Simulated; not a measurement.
According to PBE in a plane-wave PAW code, Li$_{2}$O in the anti-fluorite structure (Fm-3m) relaxes to a = 4.626 Å. O has 8 nearest neighbours from 2.00 Å (cubic); Li has 4 nearest neighbours from 2.00 Å (tetrahedral). Against the elements it lies at -1.83 eV/atom, with no fitted shifts.

It is gapped at this level: 4.98 eV (indirect). The valence maximum lies at Γ and the conduction minimum at X (3 equivalent valleys). The screened hybrid HSE06 puts the gap at 6.57 eV. The electron mass is 0.44, 0.44, 0.85 mₑ (principal values).

An equation-of-state fit gives a bulk modulus of 79.4 GPa. Bader charges are O -1.71, Li +0.86 e.

Measured, for comparison: gap (eV) 8.00 [temperature not stated; as given in arXiv:1807.05623] against 4.98; HSE06 6.57; a (Å) 4.573 [0 K or low temperature; as given in Alok Shukla, Michael Dolg, Peter Fulde et al., The Journal of Chemical Physics (1998), arXiv:cond-mat/9803380] against 4.626; B₀ (GPa) 89.0 [0 K or low temperature; as given in Alok Shukla, Michael Dolg, Peter Fulde et al., The Journal of Chemical Physics (1998), arXiv:cond-mat/9803380] against 79.4. The calculation is for a static lattice.

The cell was relaxed with PBE under the symmetry of its start. The references are the lowest solids computed at this level, not always the standard phases (solids in place of the gases).

Potentials: the later of the program's two PAW sets.
